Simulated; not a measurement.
# Si2 (triplet): the correlation ladder at distance Si1–Si2 = 6.168 Å, cc-pVDZ, part 2 of 2

Gaussian basis; cc-pVDZ, core rule «outside noble gas», up to 10 orbitals frozen. Earlier steps stand in the parts before.

**8. CCSDT(Q) on UHF**

Contents of in.yaml:

```yaml
crystal:
  periodic: [false, false, false]
  atoms:
    - {symbol: Si, position_ang: [0.000000, 0.000000, 0.000000]}
    - {symbol: Si, position_ang: [0.000000, 0.000000, 6.168000]}
basis:
  gaussian: {orbitals: cc-pVDZ}
magnetization: {spin_polarized: true, initial_magnetization: 2}
correlation: {method: ccsdt_q, electrons: outside_noble_gas}
```

Launch:

```console
dft run in.yaml --threads 1 --pin off --events-out ev --progress --plain --max-ram 2393MiB
```

The log of the run (excerpt; [...] marks lines left out):

```text
Functional definition: HF
  name "HF"
  cite "Fock, Z. Phys. 61, 126 (1930) doi:10.1007/BF01340294"
  parent pbe
[...]
618 factors; integrals over basis functions are off by at most 2.3e-7 eV
[...]
mean field -15719.67612386 eV, -577.6874423728 hartree, gradient 8.4e-12 eV, S^2 3.042247; 56 other end points of the search recorded, 0 dependent functions left out
determinant -15719.67612386 eV, -577.6874423728 hartree, with singles and doubles -15723.13641149 eV, -577.8146055976 hartree
determinant -15719.67588306 eV, -577.6874335235 hartree, with singles and doubles -15723.13552389 eV, -577.8145729788 hartree
determinant -15719.67579077 eV, -577.6874301318 hartree, with singles and doubles -15723.13547424 eV, -577.8145711541 hartree
determinant -15719.67576435 eV, -577.6874291609 hartree, with singles and doubles -15723.13542260 eV, -577.8145692565 hartree
[...]
determinant -15719.66787531 eV, -577.6871392440 hartree, with singles and doubles -15723.15110484 eV, -577.8151455683 hartree
determinant -15719.66626375 eV, -577.6870800204 hartree, with singles and doubles -15723.14973405 eV, -577.8150951926 hartree
determinant -15719.66070266 eV, -577.6868756542 hartree, with singles and doubles -15723.14475284 eV, -577.8149121365 hartree
10 core orbitals not correlated: weight in the atoms' cores, before any rotation towards them, 1.000 or more for the frozen orbitals, at most 0.000 for the correlated occupied ones
reference -15719.67612386 eV, -577.6874423728 hartree; 5, 3 occupied and 21, 23 virtual orbitals, 618 factors
second order -2.29522787 eV of doubles, -0.00000000 eV of singles
cycle   1  -2.99083385 eV  change   -7.0e-1 eV  update   8.5e-2
[...]
cycle  18  -3.88674724 eV  change   -6.2e-8 eV  update   4.8e-7
perturbative correction -0.03251041 eV, -0.0011947354 hartree
WARN: these amplitudes may be one of several solutions (largest doubles amplitude 0.87, level shift 0.00 eV)
Total energy: -15723.59538151 eV, -577.8314724348 hartree
```

Run time: 51 s. Hardware: 1 thread of Arm Neoverse V1, shared host.

From the report: ⟨S²⟩ of the determinant 3.042 (pure triplet: 2.00); correlation -3.9193 eV; T1 0.013; largest double amplitude 0.87. The determinant is far from a pure spin state, so its energy mixes those of several spin states (harmless only where they are near-degenerate, as at dissociation). The report flags that the cluster equations may have other roots.

**9. CASSCF and MRCISD+Q, 4 electrons in 4 orbitals**

Contents of in.yaml:

```yaml
crystal:
  periodic: [false, false, false]
  atoms:
    - {symbol: Si, position_ang: [0.000000, 0.000000, 0.000000]}
    - {symbol: Si, position_ang: [0.000000, 0.000000, 6.168000]}
basis:
  gaussian: {orbitals: cc-pVDZ}
magnetization: {spin_polarized: false, initial_magnetization: 2}
correlation: {method: fic_mrcisd_q, electrons: outside_noble_gas, active_space: {window: {electrons: 4, orbitals: 4}}}
```

The command is unchanged.

The log of the run (excerpt; [...] marks lines left out):

```text
Functional definition: HF
  name "HF"
  cite "Fock, Z. Phys. 61, 126 (1930) doi:10.1007/BF01340294"
  parent pbe
[...]
370 factors; integrals over basis functions are off by at most 2.1e-4 eV
[...]
mean field -15718.22791060 eV, -577.6342215171 hartree, gradient 2.3e-6 eV, S^2 2.000000; 32 other end points of the search recorded, 0 dependent functions left out
reference -15716.04195277 eV, -577.5538890484 hartree; 15, 13 occupied and 21, 23 virtual orbitals, 370 factors
state -15719.82971761 eV, -577.6930868389 hartree
contracted CI cycle   1: correlation 0.00000000 eV, 0.0000000000 hartree, residual 1.05e1 eV
contracted CI cycle   2: correlation -3.35666134 eV, -0.1233550290 hartree, residual 1.44e0 eV
contracted CI cycle   3: correlation -3.43853030 eV, -0.1263636580 hartree, residual 3.74e-1 eV
contracted CI cycle   4: correlation -3.44375681 eV, -0.1265557287 hartree, residual 5.47e-2 eV
contracted CI cycle   5: correlation -3.44385691 eV, -0.1265594070 hartree, residual 1.09e-2 eV
contracted CI cycle   6: correlation -3.44386028 eV, -0.1265595308 hartree, residual 3.02e-3 eV
contracted CI cycle   7: correlation -3.44386063 eV, -0.1265595438 hartree, residual 1.38e-3 eV
state -15719.82971761 eV, -577.6930868389 hartree; corrected -15723.68305991 eV, -577.8346945567 hartree
Total energy: -15723.68305991 eV, -577.8346945567 hartree
```

Run time: 14 s. Hardware: 1 thread of Arm Neoverse V1, shared host.

From the report: 10 determinants; active occupations 1.00, 1.00, 1.00, 1.00.

**10. CASSCF and NEVPT2, 4 electrons in 4 orbitals**

Changes to in.yaml since step 9:

```diff
@@ -8,2 +8,2 @@
 magnetization: {spin_polarized: false, initial_magnetization: 2}
-correlation: {method: fic_mrcisd_q, electrons: outside_noble_gas, active_space: {window: {electrons: 4, orbitals: 4}}}
+correlation: {method: sc_nevpt2, electrons: outside_noble_gas, active_space: {window: {electrons: 4, orbitals: 4}}}
```

The command is unchanged.

The log of the run (excerpt; [...] marks lines left out):

```text
Functional definition: HF
  name "HF"
  cite "Fock, Z. Phys. 61, 126 (1930) doi:10.1007/BF01340294"
  parent pbe
[...]
370 factors; integrals over basis functions are off by at most 2.1e-4 eV
[...]
mean field -15718.22791060 eV, -577.6342215171 hartree, gradient 2.3e-6 eV, S^2 2.000000; 32 other end points of the search recorded, 0 dependent functions left out
reference -15716.04195277 eV, -577.5538890484 hartree; 15, 13 occupied and 21, 23 virtual orbitals, 370 factors
state -15719.82971761 eV, -577.6930868389 hartree
state -15719.82971761 eV, -577.6930868389 hartree; corrected -15722.52846692 eV, -577.7922640467 hartree
Total energy: -15722.52846692 eV, -577.7922640467 hartree
```

It took 15 s on 1 thread of Arm Neoverse V1, shared host.

From the report: 10 determinants; active occupations 1.00, 1.00, 1.00, 1.00.

**11. CASSCF and MRCISD+Q, 8 electrons in 8 orbitals**

Contents of in.yaml:

```yaml
crystal:
  periodic: [false, false, false]
  atoms:
    - {symbol: Si, position_ang: [0.000000, 0.000000, 0.000000]}
    - {symbol: Si, position_ang: [0.000000, 0.000000, 6.168000]}
basis:
  gaussian: {orbitals: cc-pVDZ}
magnetization: {spin_polarized: false, initial_magnetization: 2}
correlation: {method: fic_mrcisd_q, electrons: outside_noble_gas, active_space: {window: {electrons: 8, orbitals: 8}, shells: [{species: Si, l: s, shell: 3}, {species: Si, l: p, shell: 3}]}}
```

Same command.

The log of the run (excerpt; [...] marks lines left out):

```text
Functional definition: HF
  name "HF"
  cite "Fock, Z. Phys. 61, 126 (1930) doi:10.1007/BF01340294"
  parent pbe
[...]
618 factors; integrals over basis functions are off by at most 2.3e-7 eV
[...]
mean field -15718.22792352 eV, -577.6342219918 hartree, gradient 6.3e-6 eV, S^2 2.000000; 33 other end points of the search recorded, 0 dependent functions left out
reference -15718.22792352 eV, -577.6342219918 hartree; 15, 13 occupied and 21, 23 virtual orbitals, 618 factors
state -15720.55826155 eV, -577.7198603348 hartree
contracted CI cycle   1: correlation 0.00000000 eV, 0.0000000000 hartree, residual 9.43e0 eV
contracted CI cycle   2: correlation -2.71170523 eV, -0.0996533291 hartree, residual 1.77e0 eV
contracted CI cycle   3: correlation -2.79478294 eV, -0.1027063786 hartree, residual 2.34e-1 eV
contracted CI cycle   4: correlation -2.79659416 eV, -0.1027729396 hartree, residual 5.79e-2 eV
contracted CI cycle   5: correlation -2.79669732 eV, -0.1027767307 hartree, residual 1.15e-2 eV
contracted CI cycle   6: correlation -2.79670108 eV, -0.1027768690 hartree, residual 3.13e-3 eV
contracted CI cycle   7: correlation -2.79670137 eV, -0.1027768796 hartree, residual 9.02e-4 eV
state -15720.55826155 eV, -577.7198603348 hartree; corrected -15723.61354131 eV, -577.8321397952 hartree
Total energy: -15723.61354131 eV, -577.8321397952 hartree
Checks for a lower state left out: starts, orbital_swaps
```

Wall time 9 s (1 thread of Arm Neoverse V1, shared host).

From the report: 1,216 determinants; active occupations 1.96, 1.96, 1.00, 1.00, 1.00, 1.00, 0.04, 0.04.

**12. CASSCF and NEVPT2, 8 electrons in 8 orbitals**

Contents of in.yaml:

```yaml
crystal:
  periodic: [false, false, false]
  atoms:
    - {symbol: Si, position_ang: [0.000000, 0.000000, 0.000000]}
    - {symbol: Si, position_ang: [0.000000, 0.000000, 6.168000]}
basis:
  gaussian: {orbitals: cc-pVDZ}
magnetization: {spin_polarized: false, initial_magnetization: 2}
correlation: {method: sc_nevpt2, electrons: outside_noble_gas, active_space: {window: {electrons: 8, orbitals: 8}, shells: [{species: Si, l: s, shell: 3}, {species: Si, l: p, shell: 3}]}}
```

Launched as before.

The log of the run (excerpt; [...] marks lines left out):

```text
Functional definition: HF
  name "HF"
  cite "Fock, Z. Phys. 61, 126 (1930) doi:10.1007/BF01340294"
  parent pbe
[...]
618 factors; integrals over basis functions are off by at most 2.3e-7 eV
[...]
mean field -15718.22792352 eV, -577.6342219918 hartree, gradient 6.3e-6 eV, S^2 2.000000; 33 other end points of the search recorded, 0 dependent functions left out
reference -15718.22792352 eV, -577.6342219918 hartree; 15, 13 occupied and 21, 23 virtual orbitals, 618 factors
state -15720.55826155 eV, -577.7198603348 hartree
state -15720.55826155 eV, -577.7198603348 hartree; corrected -15722.70965397 eV, -577.7989225480 hartree
Total energy: -15722.70965397 eV, -577.7989225480 hartree
Checks for a lower state left out: starts, orbital_swaps
```

Run time: 8 s. Hardware: 1 thread of Arm Neoverse V1, shared host.

From the report: 1,216 determinants; active occupations 1.96, 1.96, 1.00, 1.00, 1.00, 1.00, 0.04, 0.04.

**13. How many determinants matter**

Natural occupations of the CASSCF valence state about the gap (report; correlated orbitals 1 to 8): 1.960, 1.960, 1.003, 1.000, 0.997, 0.997, 0.043, 0.040. The count of effectively unpaired electrons, Σ n²(2 − n)², is 4.03; a single determinant of this spin has 2.

**14. The ladder**

No level here is safe as a reference; RCCSDT(Q) serves as a yardstick only. Rows without a time come out of other runs: HF, MP2 and CCSD of CCSD(T), CCSDT of CCSDT(Q), CASSCF and MRCISD of the multireference runs.

Differences are taken before rounding.

| method | energy from the lowest RHF (kJ/mol) | from RCCSDT(Q) (kJ/mol) | time |
| --- | --- | --- | --- |
| UHF | -139.7 | +387.1 |  |
| RMP2 | -284.2 | +242.6 |  |
| UMP2 | -361.2 | +165.7 |  |
| CISD | -356.4 | +170.4 | 3.8 s |
| RCCSD | -479.6 | +47.2 |  |
| UCCSD | -475.7 | +51.2 |  |
| RCCSD(T) | -564.1 | -37.3 | 16 s |
| UCCSD(T) | -488.9 | +37.9 | 22 s |
| BCCD(T) | -490.1 | +36.7 | 17 s |
| RCCSDT | -513.1 | +13.8 |  |
| UCCSDT | -514.7 | +12.1 |  |
| RCCSDT(Q) | -526.8 | 0 | 71 s |
| UCCSDT(Q) | -517.9 | +9.0 | 51 s |
| CASSCF pair | -154.6 | +372.3 |  |
| NEVPT2 pair | -414.9 | +111.9 | 15 s |
| MRCISD pair | -486.8 | +40.0 |  |
| MRCISD+Q pair | -526.3 | +0.5 | 14 s |
| CASSCF valence | -224.8 | +302.0 |  |
| NEVPT2 valence | -432.4 | +94.4 | 8 s |
| MRCISD valence | -494.7 | +32.2 |  |
| MRCISD+Q valence | -519.6 | +7.2 | 9 s |

Among the levels timed on like hardware and quicker than the yardstick, those that no quicker one beats, quickest first: CISD (3.8 s, +170.4 kJ/mol); NEVPT2 valence (8 s, +94.4 kJ/mol); MRCISD+Q valence (9 s, +7.2 kJ/mol); MRCISD+Q pair (14 s, +0.5 kJ/mol).

Left out of the table: RHF (another determinant or state than the rows shown).

The program flags RCCSD(T), UCCSD(T), BCCD(T), RCCSDT(Q), UCCSDT(Q) as in doubt (see the logs), so the zero of the table is itself unsure.

**15. Summary of results**

What follows sums up all 2 parts.

| quantity | value |
| --- | --- |
| RCCSDT(Q) below the RHF energy | -5.4604 eV |
| RMP2 from RCCSDT(Q) | +242.6 kJ/mol |
| UMP2 from RCCSDT(Q) | +165.7 kJ/mol |
| RCCSD from RCCSDT(Q) | +47.2 kJ/mol |
| RCCSD(T) from RCCSDT(Q) | -37.3 kJ/mol |
| UCCSD(T) from RCCSDT(Q) | +37.9 kJ/mol |
| UCCSDT(Q) from RCCSDT(Q) | +9.0 kJ/mol |
| NEVPT2 pair from RCCSDT(Q) | +111.9 kJ/mol |
| MRCISD+Q pair from RCCSDT(Q) | +0.5 kJ/mol |
| NEVPT2 valence from RCCSDT(Q) | +94.4 kJ/mol |
| T1 diagnostic | 0.348 |
| effectively unpaired electrons | 4.03 |

**Reading.** RCCSD(T) lands -37.3 kJ/mol from the yardstick (7.1 % of the correlation energy). CCSD(T) misses by -37.3 kJ/mol on the restricted determinant and by +37.9 kJ/mol on the unrestricted one; the two need not hold the same state or core. With 4.0 effectively unpaired electrons against 2 the state is strongly multireference. Coupled cluster took another determinant than the lowest Hartree-Fock one. Warnings: spin contamination; coupled cluster took another determinant than the lowest; large T1 diagnostic.
